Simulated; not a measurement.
Energy of full hydrogenation, enthalpy at 298 K: 5 cases among fluorocarbons and fluorinated organics, in kcal/mol, species as SMILES. Each species takes up H2 until only one-heavy-atom hydrides (CH4, NH3, H2O, HF, SiH4 and the like) are left. Set-up: dispersion terms only where a functional's name holds one; frozen cores in correlated levels; spin-orbit terms left out; non-relativistic; six Cartesian d functions in 6-31G* and its kin unless marked 5d. First-principles rows: single points at B3LYP-D3(BJ) geometries, with unscaled harmonic terms from B3LYP/6-31G* at its own minima.

Measured values: Active Thermochemical Tables 1.112 (ions: stationary electron), as tabulated in the package chemicals; Active Thermochemical Tables 1.112 (ions: stationary electron), as tabulated in the package chemicals; G2/97 table in ASE (Curtiss et al.), the entry of C2F4 doubted and unchecked; they hold spin-orbit and core effects, anharmonicity. For C=C(F)F (energy of full hydrogenation, enthalpy at 298 K) the tabulated value and RI-MP2/CBS(aug-cc-pVTZ,aug-cc-pVQZ)+[CCSD(T)-MP2]/aug-cc-pVTZ part by 3.9 kcal/mol: another conformer or state, missing terms or a fault of the table's entry are possible.

```tsv
species	atoms	measured	error of B3LYP/6-31G*	error of HF/6-31G*	error of PBE/6-31G*	error of B3LYP/def2-SVP	error of MP2/STO-3G	error of wB97M-V/def2-TZVPD	error of B2PLYP-D3(BJ)/def2-TZVPD (unnamed code + dftd3)…
FCF [difluoromethane]	5	-40.4	24.9	13.9	27.2	15.3	49.7	3.2	3.0
FC(F)(F)F [tetrafluoromethane]	5	-55.4	56.7	34.0	63.6	36.3	108.8	6.4	3.7
FC(F)=C(F)F [1,1,2,2-tetrafluoroethene]	6	-138.9	60.1	20.9	69.5	39.9	120.2	11.0	9.9
FC(F)=C [1,1-difluoroethene]	6	-86.4	30.6	9.6	35.1	21.2	54.1	7.7	7.8
C=CF	6	-66.7	10.7	-2.3	12.4	6.5	17.7	1.3	2.3
```

```json
[
 {"level": "B3LYP/6-31G*", "cases": "5", "mean signed error": "36.60", "mean absolute error": "36.60", "median absolute error": "30.60", "largest absolute error": "60.1"},
 {"level": "HF/6-31G*", "cases": "5", "mean signed error": "15.22", "mean absolute error": "16.14", "median absolute error": "13.90", "largest absolute error": "34.0"},
 {"level": "PBE/6-31G*", "cases": "5", "mean signed error": "41.56", "mean absolute error": "41.56", "median absolute error": "35.10", "largest absolute error": "69.5"},
 {"level": "B3LYP/def2-SVP", "cases": "5", "mean signed error": "23.84", "mean absolute error": "23.84", "median absolute error": "21.20", "largest absolute error": "39.9"},
 {"level": "MP2/STO-3G", "cases": "5", "mean signed error": "70.10", "mean absolute error": "70.10", "median absolute error": "54.10", "largest absolute error": "120.2"},
 {"level": "wB97M-V/def2-TZVPD", "cases": "5", "mean signed error": "5.92", "mean absolute error": "5.92", "median absolute error": "6.40", "largest absolute error": "11.0"},
 {"level": "B2PLYP-D3(BJ)/def2-TZVPD (unnamed code + dftd3)", "cases": "5", "mean signed error": "5.34", "mean absolute error": "5.34", "median absolute error": "3.70", "largest absolute error": "9.9"}
]
```

B3LYP/6-31G* lies above in 5 of 5 cases and within 2 kcal/mol in 0; mean signed error 36.60 kcal/mol, mean absolute 36.60 kcal/mol (40.80 over the 2 cases of up to 5 atoms, 33.80 over the larger). These figures hold for the species listed.

How the rows were picked: cases drawn at random among the computed members of the class that have a tabulated value. The batch they came from held 5 cases of this property in the class: 5 with a tabulated value, 0 with clean coupled cluster alone, 0 with neither, which enter no statistics. The levels are drawn from those run on every case listed, the commonest habits more often. No case is left out for the size of its miss. Left out are saddle points of the reference geometry, anions that the best level run finds unbound, excited spin states, species near biochemistry, 298 K rows of species without real B3LYP wavenumbers, cases with under five habitual levels, runs that failed or that the program found above a lower state of the same kind, table entries that another table contradicts, and a share of species set aside by lot.
